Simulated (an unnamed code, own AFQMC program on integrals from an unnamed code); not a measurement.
# BNH3 (doublet): quantum Monte Carlo beside coupled cluster at scale of all distances = 2.412, cc-pVDZ

Aim: compute BNH3 (doublet) with auxiliary-field quantum Monte Carlo on the same integrals as coupled cluster, and set the energies side by side.

Computed with the unnamed code, Gaussian basis, and an in-house AFQMC program on its integrals; all values are calculated. Level: cc-pVDZ, frozen cores.

The runs, in order: PBE (unrestricted); r2SCAN (unrestricted); PBE0 (unrestricted); B3LYP (unrestricted); wB97M-V (unrestricted); B2PLYP (unrestricted); CCSD(T) on UHF; Phaseless AFQMC, CISD trial on UHF; Phaseless AFQMC, single-determinant trial on UHF; CCSD(T) on ROHF; Phaseless AFQMC, CISD trial on ROHF; Phaseless AFQMC, single-determinant trial on ROHF.

### Step 1. The geometry

The geometry derives from a PBE0/def2-TZVP stationary point (not a proven minimum). All distances are scaled together.

5 atoms, charge 0, spin multiplicity 2.

Atoms are counted from 1 here; the program's logs count them from 0.

No contacts short enough for the rule that draws bonds.

### Step 2. PBE (unrestricted)

Contents of in.yaml:

```yaml
crystal:
  periodic: [false, false, false]
  atoms:
    - {symbol: B, position_ang: [0.000000, -0.433617, 1.897103]}
    - {symbol: N, position_ang: [0.000000, 0.162576, -1.362748]}
    - {symbol: H, position_ang: [0.000000, 1.586727, 3.953862]}
    - {symbol: H, position_ang: [0.000000, 2.401681, -2.328060]}
    - {symbol: H, position_ang: [0.000000, -1.596713, -3.036575]}
basis:
  gaussian: {orbitals: cc-pVDZ}
magnetization: {spin_polarized: true, initial_magnetization: 1}
hamiltonian: {xc: {name: PBE}}
output: {orbitals: {seedname: orbitals}}
```

Started as:

```bash
$ dft run in.yaml --threads 1 --pin off --events-out ev --progress --plain --max-ram 1382MiB
```

The program printed:

```text
Functional definition: PBE
  name "PBE"
  cite "Perdew, Burke & Ernzerhof, Phys. Rev. Lett. 77, 3865 (1996) doi:10.1103/PhysRevLett.77.3865"
  parent pbe
  parameter kappa = 0.804
  parameter beta = 0.06672455060314922
  exchange = pbe_x(kappa = kappa, mu = beta*pi^2/3)
  correlation = pbe_c(beta = beta)
526 factors; their error is unknown
mean field evaluation 1: about -2166.3511 eV, gradient 6.5e1 eV
mean field evaluation 2: about -1867.4314 eV, gradient 9.9e1 eV
mean field evaluation 4: about -2173.5517 eV, gradient 3.5e1 eV
mean field evaluation 8: about -2173.5489 eV, gradient 3.5e1 eV
mean field evaluation 16: about -2194.5951 eV, gradient 3.5e-4 eV
mean field evaluation 32: about -2194.5209 eV, gradient 8.4e-2 eV
mean field evaluation 64: about -2194.5951 eV, gradient 1.7e-2 eV
mean field evaluation 96: about -2189.9641 eV, gradient 1.0e1 eV
mean field evaluation 128: about -2193.1738 eV, gradient 5.5e-2 eV
mean field evaluation 160: about -2193.4879 eV, gradient 1.7e0 eV
mean field evaluation 192: about -2193.4866 eV, gradient 4.8e-2 eV
mean field evaluation 224: about -2191.3648 eV, gradient 7.9e0 eV
mean field evaluation 256: about -2192.8883 eV, gradient 4.0e0 eV
mean field evaluation 288: about -2193.4293 eV, gradient 8.9e-1 eV
mean field -2194.59507224 eV, -80.6498813547 hartree, gradient 1.4e-5 eV, S^2 3.086261; 15 other end points of the search recorded, 0 dependent functions left out
reference -2194.59512563 eV, -80.6498833169 hartree; 8, 7 occupied and 35, 36 virtual orbitals, 526 factors
Total energy: -2194.59512563 eV, -80.6498833169 hartree
```

Run time: 13 s. Hardware: 1 thread of Arm Neoverse V1, shared host.

From the report: ⟨S²⟩ of the determinant 3.086 (pure doublet: 0.75). The determinant is far from a pure spin state, so its energy mixes those of several spin states (harmless only where they are near-degenerate, as at dissociation).

### Step 3. r2SCAN (unrestricted)

Changes to in.yaml since step 2:

```diff
@@ -11,3 +11,2 @@
 magnetization: {spin_polarized: true, initial_magnetization: 1}
-hamiltonian: {xc: {name: PBE}}
-output: {orbitals: {seedname: orbitals}}
+hamiltonian: {xc: {name: r2SCAN}}
```

Launched as before.

The program printed, cut to the lines that bear on the results:

```text
Functional definition: r2SCAN
  name "r2SCAN"
  cite "Furness, Kaplan, Ning, Perdew & Sun, J. Phys. Chem. Lett. 11, 8208 (2020) doi:10.1021/acs.jpclett.0c02405"
  cite "Furness, Kaplan, Ning, Perdew & Sun, J. Phys. Chem. Lett. 11, 9248 (2020) doi:10.1021/acs.jpclett.0c03077"
  parent r2scan
[...]
526 factors; their error is unknown
[...]
mean field -2196.72074815 eV, -80.7279985036 hartree, gradient 8.6e-6 eV, S^2 3.244715; 20 other end points of the search recorded, 0 dependent functions left out
reference -2196.72076424 eV, -80.7279990950 hartree; 8, 7 occupied and 35, 36 virtual orbitals, 526 factors
Total energy: -2196.72076424 eV, -80.7279990950 hartree
```

It took 36 s on 1 thread of Arm Neoverse V1, shared host.

From the report: ⟨S²⟩ of the determinant 3.245 (pure doublet: 0.75). The determinant is far from a pure spin state, so its energy mixes those of several spin states (harmless only where they are near-degenerate, as at dissociation).

### Step 4. PBE0 (unrestricted)

Changes to in.yaml since step 3:

```diff
@@ -11,2 +11,3 @@
 magnetization: {spin_polarized: true, initial_magnetization: 1}
-hamiltonian: {xc: {name: r2SCAN}}
+hamiltonian: {xc: {name: PBE0}}
+output: {orbitals: {seedname: orbitals}}
```

The command is unchanged.

The program printed, cut to the lines that bear on the results:

```text
Functional definition: PBE0
  name "PBE0"
  cite "Adamo & Barone, J. Chem. Phys. 110, 6158 (1999) doi:10.1063/1.478522"
  cite "Perdew, Burke & Ernzerhof, Phys. Rev. Lett. 77, 3865 (1996) doi:10.1103/PhysRevLett.77.3865"
  parent pbe
[...]
401 factors; integrals over basis functions are off by at most 7.7e-4 eV
[...]
mean field -2195.05174872 eV, -80.6666639059 hartree, gradient 8.8e-6 eV, S^2 3.363125; 18 other end points of the search recorded, 0 dependent functions left out
reference -2195.05178934 eV, -80.6666653986 hartree; 8, 7 occupied and 35, 36 virtual orbitals, 401 factors
Total energy: -2195.05178934 eV, -80.6666653986 hartree
```

Run time: 15 s. Hardware: 1 thread of Arm Neoverse V1, shared host.

From the report: ⟨S²⟩ of the determinant 3.363 (pure doublet: 0.75). The determinant is far from a pure spin state, so its energy mixes those of several spin states (harmless only where they are near-degenerate, as at dissociation).

### Step 5. B3LYP (unrestricted)

Changes to in.yaml since step 4:

```diff
@@ -11,3 +11,2 @@
 magnetization: {spin_polarized: true, initial_magnetization: 1}
-hamiltonian: {xc: {name: PBE0}}
-output: {orbitals: {seedname: orbitals}}
+hamiltonian: {xc: {name: B3LYP}}
```

The command is unchanged.

The program printed, cut to the lines that bear on the results:

```text
Functional definition: B3LYP
  name "B3LYP"
  cite "Stephens, Devlin, Chabalowski & Frisch, J. Phys. Chem. 98, 11623 (1994) doi:10.1021/j100096a001"
  cite "Becke, Phys. Rev. A 38, 3098 (1988) doi:10.1103/PhysRevA.38.3098"
  cite "Lee, Yang & Parr, Phys. Rev. B 37, 785 (1988) doi:10.1103/PhysRevB.37.785"
  cite "Vosko, Wilk & Nusair, Can. J. Phys. 58, 1200 (1980) doi:10.1139/p80-159"
[...]
401 factors; integrals over basis functions are off by at most 7.7e-4 eV
[...]
mean field -2198.15918873 eV, -80.7808602200 hartree, gradient 6.1e-6 eV, S^2 3.225018; 17 other end points of the search recorded, 0 dependent functions left out
reference -2198.15952533 eV, -80.7808725899 hartree; 8, 7 occupied and 35, 36 virtual orbitals, 401 factors
Total energy: -2198.15952533 eV, -80.7808725899 hartree
```

Wall time 10 s (1 thread of Arm Neoverse V1, shared host).

From the report: ⟨S²⟩ of the determinant 3.225 (pure doublet: 0.75). The determinant is far from a pure spin state, so its energy mixes those of several spin states (harmless only where they are near-degenerate, as at dissociation).

### Step 6. wB97M-V (unrestricted)

Changes to in.yaml since step 5:

```diff
@@ -11,2 +11,3 @@
 magnetization: {spin_polarized: true, initial_magnetization: 1}
-hamiltonian: {xc: {name: B3LYP}}
+hamiltonian: {xc: {name: wB97M-V}}
+output: {orbitals: {seedname: orbitals}}
```

Launched as before.

The program printed, cut to the lines that bear on the results:

```text
Functional definition: wB97M-V
  name "wB97M-V"
  cite "Mardirossian & Head-Gordon, J. Chem. Phys. 144, 214110 (2016) doi:10.1063/1.4952647"
  cite "Becke, J. Chem. Phys. 107, 8554 (1997) doi:10.1063/1.475007"
  cite "Vydrov & Van Voorhis, J. Chem. Phys. 133, 244103 (2010) doi:10.1063/1.3521275"
  # Of w^i u^j: cxij and so on, Table III.
[...]
  gx(w, u) = 1 - cx + cx01*u + cx10*w
  gss(w, u) = css00 + css04*u^4 + css10*w + css20*w^2 + css43*w^4*u^3
  gos(w, u) = cos00 + cos10*w + (cos20 + cos21*u)*w^2 + (cos60 + cos61*u)*w^6
[...]
      + integral(e_c_pw_mod_opposite_spin*gos(b97_w_opposite, b97_u_opposite)) + vv10(b, c)
401 factors; integrals over basis functions are off by at most 7.7e-4 eV
136 factors; integrals over basis functions are off by at most 5.8e-5 eV
[...]
mean field -2196.42795329 eV, -80.7172384909 hartree, gradient 8.2e-6 eV, S^2 3.338303; 13 other end points of the search recorded, 0 dependent functions left out
reference -2196.42799957 eV, -80.7172401918 hartree; 8, 7 occupied and 35, 36 virtual orbitals, 401 factors
Total energy: -2196.42799957 eV, -80.7172401918 hartree
```

It took 53 s on 1 thread of Arm Neoverse V1, shared host.

From the report: ⟨S²⟩ of the determinant 3.338 (pure doublet: 0.75). The determinant is far from a pure spin state, so its energy mixes those of several spin states (harmless only where they are near-degenerate, as at dissociation).

### Step 7. B2PLYP (unrestricted)

Changes to in.yaml since step 6:

```diff
@@ -11,3 +11,3 @@
 magnetization: {spin_polarized: true, initial_magnetization: 1}
-hamiltonian: {xc: {name: wB97M-V}}
-output: {orbitals: {seedname: orbitals}}
+hamiltonian: {xc: {name: B2PLYP}}
+correlation: {electrons: outside_noble_gas}
```

Launched as before.

The program printed, cut to the lines that bear on the results:

```text
Functional definition: B2PLYP
  name "B2PLYP"
  cite "Grimme, J. Chem. Phys. 124, 034108 (2006) doi:10.1063/1.2148954"
  cite "Becke, Phys. Rev. A 38, 3098 (1988) doi:10.1103/PhysRevA.38.3098"
  cite "Lee, Yang & Parr, Phys. Rev. B 37, 785 (1988) doi:10.1103/PhysRevB.37.785"
[...]
401 factors; integrals over basis functions are off by at most 7.7e-4 eV
[...]
mean field -2194.64154549 eV, -80.6515892155 hartree, gradient 2.1e-6 eV, S^2 3.484574; 14 other end points of the search recorded, 0 dependent functions left out
2 core orbitals not correlated: weight in the atoms' cores, before any rotation towards them, 1.000 or more for the frozen orbitals, at most 0.000 for the correlated occupied ones
reference -2194.64175904 eV, -80.6515970632 hartree; 6, 5 occupied and 35, 36 virtual orbitals, 401 factors
second order -3.87996416 eV of doubles, -0.00000000 eV of singles
Total energy: -2195.68934936 eV, -80.6900952975 hartree
```

Run time: 10 s. Hardware: 1 thread of Arm Neoverse V1, shared host.

From the report: ⟨S²⟩ of the determinant 3.485 (pure doublet: 0.75). The determinant is far from a pure spin state, so its energy mixes those of several spin states (harmless only where they are near-degenerate, as at dissociation).

### Step 8. CCSD(T) on UHF

Changes to in.yaml since step 7:

```diff
@@ -11,3 +11,2 @@
 magnetization: {spin_polarized: true, initial_magnetization: 1}
-hamiltonian: {xc: {name: B2PLYP}}
-correlation: {electrons: outside_noble_gas}
+correlation: {method: ccsd_t, electrons: outside_noble_gas, hamiltonian_folder: ham}
```

Same command.

The program printed, cut to the lines that bear on the results:

```text
Functional definition: HF
  name "HF"
  cite "Fock, Z. Phys. 61, 126 (1930) doi:10.1007/BF01340294"
  parent pbe
[...]
401 factors; integrals over basis functions are off by at most 7.7e-4 eV
[...]
mean field -2188.34141534 eV, -80.4200637026 hartree, gradient 3.1e-6 eV, S^2 3.628803; 43 other end points of the search recorded, 0 dependent functions left out
determinant -2188.34141534 eV, -80.4200637026 hartree, with singles and doubles -2192.47406660 eV, -80.5719358354 hartree
determinant -2188.33380650 eV, -80.4197840831 hartree, with singles and doubles -2192.45322723 eV, -80.5711700026 hartree
determinant -2188.29453784 eV, -80.4183409865 hartree, with singles and doubles -2192.36150072 eV, -80.5677991156 hartree
determinant -2188.28595874 eV, -80.4180257102 hartree, with singles and doubles -2192.36718967 eV, -80.5680081804 hartree
[...]
determinant -2187.98009979 eV, -80.4067856009 hartree, with singles and doubles -2192.03546365 eV, -80.5558174741 hartree
determinant -2186.28929289 eV, -80.3446495937 hartree, with singles and doubles -2192.46810163 eV, -80.5717166267 hartree
determinant -2186.28929289 eV, -80.3446495937 hartree, with singles and doubles -2192.50362201 eV, -80.5730219766 hartree
2 core orbitals not correlated: weight in the atoms' cores, before any rotation towards them, 1.000 or more for the frozen orbitals, at most 0.000 for the correlated occupied ones
reference -2188.34141534 eV, -80.4200637026 hartree; 6, 5 occupied and 35, 36 virtual orbitals, 401 factors
second order -3.02815674 eV of doubles, -0.00000000 eV of singles
cycle   1  -4.19315808 eV  change    6.1e-8 eV  update   8.5e-6
perturbative correction -0.08786097 eV, -0.0032288312 hartree
WARN: the results are in doubt because among natural orbitals the method converges to other amplitudes
Total energy: -2192.62243439 eV, -80.5773882509 hartree
In doubt: among natural orbitals the method converges to other amplitudes
```

It took 49 s on 1 thread of Arm Neoverse V1, shared host.

From the report: ⟨S²⟩ of the determinant 3.629 (pure doublet: 0.75); correlation -4.2810 eV; T1 0.036; largest double amplitude 0.20. The determinant is far from a pure spin state, so its energy mixes those of several spin states (harmless only where they are near-degenerate, as at dissociation). Mind the lines of doubt at the end of the log.

This run also writes the integrals to the folder ham.

### Step 9. Phaseless AFQMC, CISD trial on UHF

It reads the integrals that the CCSD(T) run on this determinant wrote.

Started as:

```bash
$ afqmc ham --method phaseless --trial cisd --walkers 60 --populations 1 --least-time 40 --time-step 0.005 --steps-per-block 50 --equilibration-blocks 40 --max-blocks 300 --target-error 0.0008 --factor-cut 1e-05 --start spin_pure --seed 5691 --release-times 0.24,0.51,0.99,1.62,2.4 --release-step 0.03 --release-every 4 --taylor-order 6
```

The program printed:

```text
orbitals 41  electrons 6 5  factors 239 of 401
reference energy -80.42006370 Eh
CCSD correlation -0.15409572 Eh in 44 cycles, weight of the determinant in the CISD state 0.8187
energy of the start -80.528452 Eh
 block  time / (1/Eh)  mean weight  energy / Eh
     1     0.250  0.9996  -80.550572
     2     0.500  0.9988  -80.562103
     3     0.750  0.9999  -80.568241
     4     1.000  1.0010  -80.574129
     5     1.250  0.9991  -80.576204
     6     1.500  1.0004  -80.572431
     7     1.750  0.9990  -80.578197
     8     2.000  0.9992  -80.588891
     9     2.250  1.0004  -80.587396
    10     2.500  0.9994  -80.579737
    11     2.750  1.0024  -80.581958
    16     4.000  0.9969  -80.593149
    21     5.250  0.9989  -80.593762
    26     6.500  1.0001  -80.586993
    31     7.750  0.9997  -80.589132
    36     9.000  1.0005  -80.585756
    41    10.250  0.9965  -80.581803
    46    11.500  1.0002  -80.587917
    51    12.750  0.9981  -80.591677
    56    14.000  1.0016  -80.579024
    61    15.250  1.0003  -80.588997
    66    16.500  1.0008  -80.582289
    71    17.750  0.9999  -80.584919
    76    19.000  0.9985  -80.581542
    81    20.250  1.0023  -80.582026
    86    21.500  1.0024  -80.580976
    91    22.750  0.9970  -80.585216
    96    24.000  1.0017  -80.580686
   101    25.250  1.0041  -80.582170
   106    26.500  1.0023  -80.572790
   111    27.750  0.9998  -80.592832
   116    29.000  0.9996  -80.588935
   121    30.250  1.0008  -80.581901
   126    31.500  1.0006  -80.581358
   131    32.750  1.0021  -80.582627
   136    34.000  0.9951  -80.580411
   141    35.250  0.9988  -80.581370
   146    36.500  0.9984  -80.583436
   151    37.750  1.0011  -80.575809
   156    39.000  1.0015  -80.581845
   161    40.250  1.0003  -80.581511
   166    41.500  1.0032  -80.581242
   171    42.750  1.0011  -80.579535
   176    44.000  1.0024  -80.590898
   181    45.250  1.0022  -80.584359
   186    46.500  1.0009  -80.571841
   191    47.750  0.9997  -80.587145
   196    49.000  1.0011  -80.581961
blocks merged  error / Eh  count
     1  0.000414  160
     2  0.000515  80
     4  0.000622  40
     8  0.000626  20
    16  0.000774  10
released: time / (1/Eh)  energy / Eh  error  mean overlap
  0.24  -80.584072  0.000815  0.9976
  0.51  -80.583701  0.001067  1.0035
  0.99  -80.584280  0.000860  1.0049
  1.62  -80.586668  0.001544  1.0009
  2.40  -80.586328  0.001620  1.0042
energy -80.583614 +/- 0.000626 Eh
```

Energy -2192.7918 ± 0.0170 eV. Caveats: constraint bias not in the error; other amplitudes.

### Step 10. Phaseless AFQMC, single-determinant trial on UHF

It reads the integrals that the CCSD(T) run on this determinant wrote.

Started as:

```bash
$ afqmc ham --method phaseless --trial hf --walkers 120 --populations 1 --least-time 40 --time-step 0.005 --steps-per-block 20 --equilibration-blocks 160 --max-blocks 600 --target-error 0.0024000000000000002 --factor-cut 1e-05 --start spin_pure --seed 2258 --taylor-order 6
```

The program printed:

```text
orbitals 41  electrons 6 5  factors 239 of 401
reference energy -80.42006370 Eh
CCSD correlation -0.15409572 Eh in 44 cycles, weight of the determinant in the CISD state 0.8187
energy of the start -80.434023 Eh
 block  time / (1/Eh)  mean weight  energy / Eh
     1     0.100  0.9998  -80.465997
     2     0.200  1.0011  -80.495880
     3     0.300  1.0022  -80.519258
     4     0.400  1.0015  -80.530245
     5     0.500  1.0019  -80.545449
     6     0.600  1.0013  -80.552775
     7     0.700  1.0011  -80.571314
     8     0.800  1.0000  -80.573799
     9     0.900  1.0017  -80.582529
    10     1.000  1.0016  -80.591846
    15     1.500  0.9997  -80.578091
    29     2.900  0.9990  -80.580711
    43     4.300  1.0003  -80.591172
    57     5.700  1.0025  -80.580619
    71     7.100  1.0001  -80.595550
    85     8.500  0.9996  -80.584767
    99     9.900  0.9989  -80.586813
   113    11.300  0.9995  -80.630103
   127    12.700  0.9988  -80.620097
   141    14.100  0.9991  -80.584192
   155    15.500  0.9992  -80.582301
   169    16.900  1.0020  -80.587768
   183    18.300  1.0010  -80.581035
   197    19.700  0.9987  -80.571377
   211    21.100  1.0010  -80.571397
   225    22.500  1.0015  -80.579106
   239    23.900  1.0006  -80.612828
   253    25.300  0.9996  -80.557466
   267    26.700  0.9994  -80.557095
   281    28.100  1.0017  -80.567544
   295    29.500  0.9985  -80.576650
   309    30.900  0.9922  -80.576218
   323    32.300  1.0024  -80.577642
   337    33.700  0.9996  -80.591546
   351    35.100  0.9981  -80.586418
   365    36.500  0.9999  -80.581927
   379    37.900  1.0010  -80.589212
   393    39.300  0.9996  -80.580520
   407    40.700  0.9993  -80.567379
   421    42.100  0.9986  -80.586498
   435    43.500  1.0011  -80.581753
   449    44.900  1.0007  -80.586697
   463    46.300  1.0004  -80.564567
   477    47.700  1.0003  -80.576051
   491    49.100  0.9999  -80.606451
   505    50.500  0.9994  -80.578810
   519    51.900  1.0020  -80.582876
   533    53.300  0.9989  -80.588228
   547    54.700  1.0012  -80.585312
blocks merged  error / Eh  count
     1  0.000722  400
     2  0.000936  200
     4  0.001194  100
     8  0.001452  50
    16  0.001595  25
    32  0.001486  12
energy -80.580681 +/- 0.001595 Eh
```

Energy -2192.7120 ± 0.0434 eV. Caveats: constraint bias not in the error; other amplitudes.

### Step 11. CCSD(T) on ROHF

Changes to in.yaml since step 8:

```diff
@@ -10,3 +10,3 @@
   gaussian: {orbitals: cc-pVDZ}
-magnetization: {spin_polarized: true, initial_magnetization: 1}
+magnetization: {spin_polarized: false, initial_magnetization: 1}
 correlation: {method: ccsd_t, electrons: outside_noble_gas, hamiltonian_folder: ham}
```

Started as:

```bash
$ dft run in.yaml --threads 1 --pin off --events-out ev --progress --plain --max-ram 1382MiB
```

The program printed, cut to the lines that bear on the results:

```text
Functional definition: HF
  name "HF"
  cite "Fock, Z. Phys. 61, 126 (1930) doi:10.1007/BF01340294"
  parent pbe
[...]
401 factors; integrals over basis functions are off by at most 7.7e-4 eV
[...]
mean field -2179.02385293 eV, -80.0776495997 hartree, gradient 9.8e-7 eV, S^2 0.750000; 25 other end points of the search recorded, 0 dependent functions left out
[...]
determinant -2179.02385293 eV, -80.0776495997 hartree, with singles and doubles -2188.42006374 eV, -80.4229539782 hartree
determinant -2178.96131654 eV, -80.0753514298 hartree, with singles and doubles -2188.34982223 eV, -80.4203726501 hartree
determinant -2178.94006402 eV, -80.0745704141 hartree, with singles and doubles -2188.24981285 eV, -80.4166973733 hartree
determinant -2178.93774514 eV, -80.0744851970 hartree, with singles and doubles -2188.26497345 eV, -80.4172545149 hartree
[...]
determinant -2177.65755895 eV, -80.0274392219 hartree, with singles and doubles -2188.39348794 eV, -80.4219773355 hartree
determinant -2177.07777254 eV, -80.0061324645 hartree, with singles and doubles -2189.26119958 eV, -80.4538651501 hartree
[...]
unrestricted determinant -2188.34141534 eV, -80.4200637026 hartree, S^2 3.6288
2 core orbitals not correlated: weight in the atoms' cores, before any rotation towards them, 1.000 or more for the frozen orbitals, at most 0.000 for the correlated occupied ones
reference -2177.67917421 eV, -80.0282335684 hartree; 6, 5 occupied and 35, 36 virtual orbitals, 401 factors
second order -7.10157964 eV of doubles, -0.51110346 eV of singles
cycle   1  -8.64907864 eV  change    -2.0e0 eV  update   2.3e-1
[...]
cycle  61  -11.65775692 eV  change   -4.5e-6 eV  update   1.6e-6
perturbative correction -0.61768505 eV, -0.0226995069 hartree
WARN: the results are in doubt because among natural orbitals the method converges to other amplitudes
Total energy: -2189.95461618 eV, -80.4793477401 hartree
In doubt: among natural orbitals the method converges to other amplitudes
```

It took 56 s on 1 thread of Arm Neoverse V1, shared host.

From the report: correlation -12.2754 eV; T1 0.171; largest double amplitude 0.26. Mind the lines of doubt at the end of the log.

This run also writes the integrals to the folder ham.

[end of part 1 of 2]
